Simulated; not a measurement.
In LDA in a plane-wave PAW code, BeTe in the zinc blende structure (F-43m) relaxes to a = 5.554 Å. Be has 4 nearest neighbours from 2.41 Å (tetrahedral); Te has 4 nearest neighbours from 2.41 Å (tetrahedral). Its formation energy from the elements is -0.36 eV/atom, with no fitted shifts.

It is gapped at this level: 1.79 eV (indirect). The valence maximum lies at Γ and the conduction minimum at X (3 equivalent valleys). Electrons at the band edge weigh 0.25, 0.25, 1.3 mₑ (principal values).

The bulk modulus is 63.7 GPa. The relaxed-ion elastic constants in GPa are C11 = 106, C12 = 42.8, C44 = 53.3. The elastic constants imply a Debye temperature near 339 K. Without the LO–TO term the highest mode at Γ lies at 14.42 THz.

Measured, for comparison: gap (eV) 2.80 [temperature not stated; as given in arXiv:1807.05623] against 1.79 (no spin–orbit coupling); a (Å) 5.626 [temperature not stated; as given in Fabio Bernardini, Maria Peressi, Vincenzo Fiorentini, Physical review. B, Condensed matter (2000), arXiv:cond-mat/0007180] against 5.554; B₀ (GPa) 67.0 [room temperature; as given in arXiv:2303.01780] against 63.7. The calculation is for a static lattice.

The LDA relaxation kept the symmetry of its start. The references are the lowest solids computed at this level, not always the standard phases. Spin–orbit coupling is left out wherever it is not named.

Potentials: the earlier of the program's two PAW sets. The files were generated under PBE; for other functionals the program regenerates the frozen cores, and for LDA and PBEsol the local potential too.
